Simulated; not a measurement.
Given:

P:
```cif
data_P8
_chemical_formula_sum 'P8'
_space_group_name_H-M_alt 'Cmce'
_space_group_IT_number 64
_space_group_name_Hall '-C 2ac 2'
_cell_length_a 3.31171
_cell_length_b 10.17238
_cell_length_c 4.11948
_cell_angle_alpha 90.000
_cell_angle_beta 90.000
_cell_angle_gamma 90.000
loop_
_atom_site_label
_atom_site_type_symbol
_atom_site_symmetry_multiplicity
_atom_site_Wyckoff_symbol
_atom_site_fract_x
_atom_site_fract_y
_atom_site_fract_z
_atom_site_occupancy
P1 P 8 f 0.00000 0.39353 0.42932 1
```
(The calculation used a cell of 4 atoms; values per cell refer to that cell.)

This is the LDA-relaxed structure.

Q: All from plane-wave PAW LDA, unless another level is named. Estimate the electronic character.

A: metallic (no gap).

Q: Next, the density of states at the Fermi level?

A: 0.03 states/eV per atom (mean over ±0.08 eV).

The cell was relaxed with LDA under the symmetry of its start. A crystal of weakly bound layers computed without a dispersion correction: the cell and the soft elastic constants depend strongly on that. The measured gap is 0.35 eV (temperature not stated; as given in arXiv:1807.05623), which this level misses.

Potentials: the earlier of the program's two PAW sets. The files were generated under PBE; for other functionals the program regenerates the frozen cores, and for LDA and PBEsol the local potential too.
